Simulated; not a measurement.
Results of PBE-D3(BJ) (PAW) for 1T (CdI2-type) HfSe₂.

Settings: plane-wave cutoff 520 eV, 12×12×6 k mesh (along the axes of the cell as run), Fermi–Dirac smearing 0.01 eV, scalar-relativistic PAW data made under PBE.

Computed at the level's own relaxed cell.

### Question
Estimate the c axis length, volume per atom, band gap, smallest direct gap on the k points sampled, bulk modulus B0 and Γ–Γ gap that the calculation returns.

### Answer

- c axis length = 6.088 Å
- volume per atom = 24.28 Å³/atom
- band gap = 0.27 eV
- smallest direct gap on the k points sampled = 1.38 eV
- bulk modulus B0 = 31.8 GPa
- Γ–Γ gap = 1.39 eV

Measured, for comparison: lattice parameter c 6.153 Å (temperature not stated, zero-point anharmonic expansion removed (computed with revB86b-DF2); no thermal correction; as tabulated in Björkman (2014), arXiv:1406.2436). Computed (rounded) less measured: lattice parameter c -1.1 %.

Note: the bulk modulus comes from volumes at which shape and atoms were relaxed.

Spin–orbit coupling is not included; it can close the smallest gap of 0.27 eV.

Static lattice: no zero-point or thermal effects.
